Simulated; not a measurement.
Zinc-blende AgI (metastable phase): LDA at its full settings (plane-wave cutoff 520 eV, 10×10×10 k mesh, Fermi–Dirac smearing 0.01 eV, no spin polarisation, scalar-relativistic PAW data made under PBE) and at cheaper ones, in a cell of 2 atoms with Γ-centred meshes.

```
level and setting            equilibrium lattice constant a (Å)  bulk modulus (GPa)
---------------------------  ----------------------------------  ------------------
LDA                                              6.348                41.4
LDA (2×2×2 k mesh)                                 [?]                 [?]
LDA (4×4×4 k mesh)                               6.359                41.0
```

### Question
Some entries are withheld; supply them.

### Answer

- LDA (2×2×2 k mesh), equilibrium lattice constant a (Å): 6.533
- LDA (2×2×2 k mesh), bulk modulus (GPa): 31.8

Largest shifts from the full settings: lattice constant a +2.91 % (LDA (2×2×2 k mesh)), against a difference of -2.32 % of the full result from the reference 6.499 Å (measured, temperature not stated, no zero-point or thermal correction; as tabulated in Jana et al. (2018), arXiv:1803.03840); bulk modulus -23 % (LDA (2×2×2 k mesh)).

The program's density-functional and Hartree–Fock values are scalar-relativistic unless marked +SOC, with PAW data made under PBE.

Run with cheap settings on purpose, which may leave them unconverged: LDA (2×2×2 k mesh), LDA (4×4×4 k mesh).
